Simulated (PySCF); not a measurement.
# TPSS/aug-cc-pVDZ run of SiH3Cl (chlorosilane)

What is the energy change on altering one bond length of SiH3Cl (chlorosilane) at TPSS/aug-cc-pVDZ? The job is set up through a Python script.

Program for the calculation: PySCF 2.14.0.

3 further runs of the same task are left out: 3 set aside as unsound or not needed. Runs told in other sessions of the task aren't counted.

**Measured values to compare with.**

NIST CCCBDB quotes, for the gas: dipole moment 1.31 D.

How close the calculation comes is told below.

## 1. The structure to begin with

SiH3Cl has 5 atoms, charge 0, and is taken as a singlet. As SMILES, `[SiH3]Cl`. Geometry: relaxed at PBE0-D4/def2-TZVP.

Bond lengths: Si1–Cl2 2.054 Å, Si1–H3 1.481 Å, Si1–H4 1.481 Å, Si1–H5 1.481 Å. Angles: Cl2–Si1–H3 108.5°, Cl2–Si1–H4 108.5°, Cl2–Si1–H5 108.5°, H3–Si1–H4 110.4°, H3–Si1–H5 110.4°, H4–Si1–H5 110.4°.

## 2. A single-point energy at TPSS/aug-cc-pVDZ

job.py

```python
from pyscf import gto, dft

mol = gto.M(
    atom='''
Si  -0.112000   0.018600  -0.030900
Cl   1.838300  -0.513500   0.329900
H   -0.950900  -0.488300   1.079100
H   -0.534700  -0.585700  -1.314900
H   -0.190800   1.495400  -0.104700
''',
    basis='aug-cc-pvdz',
    spin=0,
    verbose=3,
    max_memory=1860,
)

mf = dft.RKS(mol, xc='tpss')
mf.grids.level = 5
mf.conv_tol = 1e-10
mf.kernel()
if not mf.converged:
    mf = mf.newton().run(mf.mo_coeff, mf.mo_occ)

e_tot = mf.e_tot
print('Final energy', e_tot)
```

Started as:

```console
$ OMP_NUM_THREADS=1 python job.py
```

The log of the run:

```text
converged SCF energy = -751.583855445151
Final energy -751.5838554451514
```

Run time: 16 s. Hardware: 1 thread of Arm Neoverse V2, shared host; peak memory 0.41 GiB.

## 3. The distorted shape

input.py

```python
from pyscf import gto, dft

mol = gto.M(
    atom='''
Si    -0.032961    -3.313691     0.108958
Cl     3.652572    -4.319215     0.790771
H     -1.618252    -4.271594     2.206554
H     -0.831748    -4.455653    -2.317451
H     -0.360560     2.825896    -0.197854
''',
    spin=0,
    unit='bohr',
    basis='aug-cc-pvdz',
    max_memory=1860,
    verbose=4,
)

mf = dft.RKS(mol, xc='tpss')
mf.conv_tol = 1e-10
mf.grids.level = 5
mf.kernel()
if not mf.converged:
    mf = mf.newton().run(mf.mo_coeff, mf.mo_occ)

e_final = mf.e_tot
print('E(%s) = %.9f' % ('TPSS', e_final))
```

Started as:

```console
$ OMP_NUM_THREADS=1 python input.py
```

The log of the run:

```text
PySCF version 2.14.0

[INPUT] num. atoms = 5
[INPUT] num. electrons = 34
[INPUT] charge = 0
[INPUT] spin (= nelec alpha-beta = 2S) = 0
[INPUT] symmetry False subgroup None
[INPUT] Mole.unit = bohr
[INPUT] Symbol           X                Y                Z      unit          X                Y                Z       unit  Magmom
[INPUT]  1 Si    -0.017442210049  -1.753529761231   0.057658090547 AA   -0.032961000000  -3.313691000000   0.108958000000 Bohr   0.0
[INPUT]  2 Cl     1.932857863644  -2.285630147064   0.418457992256 AA    3.652572000000  -4.319215000000   0.790771000000 Bohr   0.0
[INPUT]  3 H     -0.856342079926  -2.260430199103   1.167658091464 AA   -1.618252000000  -4.271594000000   2.206554000000 Bohr   0.0
[INPUT]  4 H     -0.440142086828  -2.357830027367  -1.226342256624 AA   -0.831748000000  -4.455653000000  -2.317451000000 Bohr   0.0
[INPUT]  5 H     -0.190800135169   1.495399763630  -0.104699827889 AA   -0.360560000000   2.825896000000  -0.197854000000 Bohr   0.0

nuclear repulsion = 82.3809903821272
number of shells = 31
number of NR pGTOs = 133
number of NR cGTOs = 81
basis = aug-cc-pvdz
ecp = {}

******** <class 'pyscf.dft.rks.RKS'> ********
method = RKS
initial guess = minao
damping factor = 0
level_shift factor = 0
DIIS = <class 'pyscf.scf.diis.CDIIS'>
diis_start_cycle = 1
diis_space = 8
diis_damp = 0
SCF conv_tol = 1e-10
SCF conv_tol_grad = None
SCF max_cycles = 50
direct_scf = True
direct_scf_tol = 1e-13
XC library pyscf.dft.libxc version 7.0.0
    S. Lehtola, C. Steigemann, M. J.T. Oliveira, and M. A.L. Marques.,  SoftwareX 7, 1–5 (2018)
XC functionals = tpss
    J. Tao, J. P. Perdew, V. N. Staroverov, and G. E. Scuseria.,  Phys. Rev. Lett. 91, 146401 (2003)
    J. Tao, J. P. Perdew, V. N. Staroverov, and G. E. Scuseria.,  Phys. Rev. Lett. 91, 146401 (2003)
radial grids:
    Treutler-Ahlrichs [JCP 102, 346 (1995); DOI:10.1063/1.469408] (M4) radial grids

becke partition: Becke, JCP 88, 2547 (1988); DOI:10.1063/1.454033
pruning grids: <function nwchem_prune>
grids dens level: 5
symmetrized grids: False
atomic radii adjust function: <function treutler_atomic_radii_adjust>
small_rho_cutoff = 0
Set gradient conv threshold to 1e-05
Initial guess from minao.
tot grids = 157224
init E= -751.391218143601
  HOMO = -0.221413159477504  LUMO = -0.16550345109515  gap/eV = 1.52138
cycle= 1 E= -751.370928358535  delta_E= 0.0203  |g|= 0.33  |ddm|= 1.67
  HOMO = -0.257769211779519  LUMO = -0.108440270040555  gap/eV = 4.06345
cycle= 2 E= -751.010727889146  delta_E= 0.36  |g|= 0.641  |ddm|= 1.76
  HOMO = -0.213653344125228  LUMO = -0.151356913294557  gap/eV = 1.69517
cycle= 3 E= -751.396709292479  delta_E= -0.386  |g|= 0.199  |ddm|= 1.71
  HOMO = -0.208215321240519  LUMO = -0.154357412090303  gap/eV = 1.46555
cycle= 4 E= -751.391237491113  delta_E= 0.00547  |g|= 0.198  |ddm|= 0.712
  HOMO = -0.228745301825372  LUMO = -0.170740706310185  gap/eV = 1.57839
cycle= 5 E= -751.408459018202  delta_E= -0.0172  |g|= 0.143  |ddm|= 0.639
  HOMO = -0.222834656944958  LUMO = -0.170384628807995  gap/eV = 1.42724
cycle= 6 E= -751.426816622162  delta_E= -0.0184  |g|= 0.0058  |ddm|= 0.28
  HOMO = -0.222937420060004  LUMO = -0.170666307965967  gap/eV = 1.42237
cycle= 7 E= -751.426816095117  delta_E= 5.27e-07  |g|= 0.0055  |ddm|= 0.014
  HOMO = -0.222881276781914  LUMO = -0.17062582322339  gap/eV = 1.42194
cycle= 8 E= -751.426829521156  delta_E= -1.34e-05  |g|= 0.00312  |ddm|= 0.00528
  HOMO = -0.222969851179999  LUMO = -0.170696683886132  gap/eV = 1.42243
cycle= 9 E= -751.426834915204  delta_E= -5.39e-06  |g|= 0.00175  |ddm|= 0.00235
  HOMO = -0.222955058558722  LUMO = -0.170681868752112  gap/eV = 1.42243
cycle= 10 E= -751.426835205571  delta_E= -2.9e-07  |g|= 0.00163  |ddm|= 0.000267
  HOMO = -0.22297628459931  LUMO = -0.170681915499639  gap/eV = 1.42300
cycle= 11 E= -751.426837101382  delta_E= -1.9e-06  |g|= 0.000558  |ddm|= 0.00191
  HOMO = -0.222996939207635  LUMO = -0.170694483718343  gap/eV = 1.42322
cycle= 12 E= -751.426837348027  delta_E= -2.47e-07  |g|= 9.8e-05  |ddm|= 0.000831
  HOMO = -0.223001856244038  LUMO = -0.170697621453534  gap/eV = 1.42327
cycle= 13 E= -751.42683735539  delta_E= -7.36e-09  |g|= 3.17e-05  |ddm|= 0.000139
  HOMO = -0.223001918051136  LUMO = -0.17069711122861  gap/eV = 1.42329
cycle= 14 E= -751.426837356089  delta_E= -6.99e-10  |g|= 2.3e-06  |ddm|= 5.34e-05
  HOMO = -0.223001905803152  LUMO = -0.170697113460581  gap/eV = 1.42329
cycle= 15 E= -751.426837356088  delta_E= 1.36e-12  |g|= 1.53e-07  |ddm|= 3.35e-06
  HOMO = -0.223001861306567  LUMO = -0.170697076011201  gap/eV = 1.42329
Extra cycle  E= -751.426837356085  delta_E= 2.96e-12  |g|= 2.38e-07  |ddm|= 5.48e-07
converged SCF energy = -751.426837356085
E(TPSS) = -751.426837356
```

It took 24 s on 1 thread of Arm Neoverse V2, shared host; peak memory 0.42 GiB.

## 4. What came out

At TPSS/aug-cc-pVDZ:

```
                                                          quantity          value
                                         first shape: total energy  -751.58386 Eh
                                        first shape: dipole moment         1.32 D
                                          first shape: HOMO energy       -7.81 eV
                                          first shape: LUMO energy       -0.95 eV
                                        first shape: HOMO–LUMO gap        6.86 eV
                                     distorted shape: total energy  -751.42684 Eh
                                    distorted shape: dipole moment         2.35 D
                                      distorted shape: HOMO energy       -6.07 eV
                                      distorted shape: LUMO energy       -4.64 eV
                                    distorted shape: HOMO–LUMO gap        1.42 eV
energy change with the Si1–H5 bond stretched from 1.481 to 3.258 Å       4.273 eV
```

**Reading.** One bond (distorted shape) is far stretched, which a spin-restricted single reference describes badly; a broken-symmetry solution may lie lower. With the Si1–H5 bond stretched from 1.481 to 3.258 Å the energy rises by 4.27 eV (99 kcal/mol). The first shape isn't relaxed at this level, so the change isn't measured from a minimum. A restricted reference can't describe the breaking bond well at this length. Mulliken charges (first shape) run from -0.36 on Cl2 to +0.10 on H4; in a basis this large or diffuse they mean little. Experiment gives 1.31 D for the dipole moment (NIST CCCBDB), so the computed value is 0.01 D (1.0 %) too high. Mulliken charges (distorted shape) run from -0.29 on Cl2 to +0.21 on Si1; in a basis this large or diffuse they mean little.
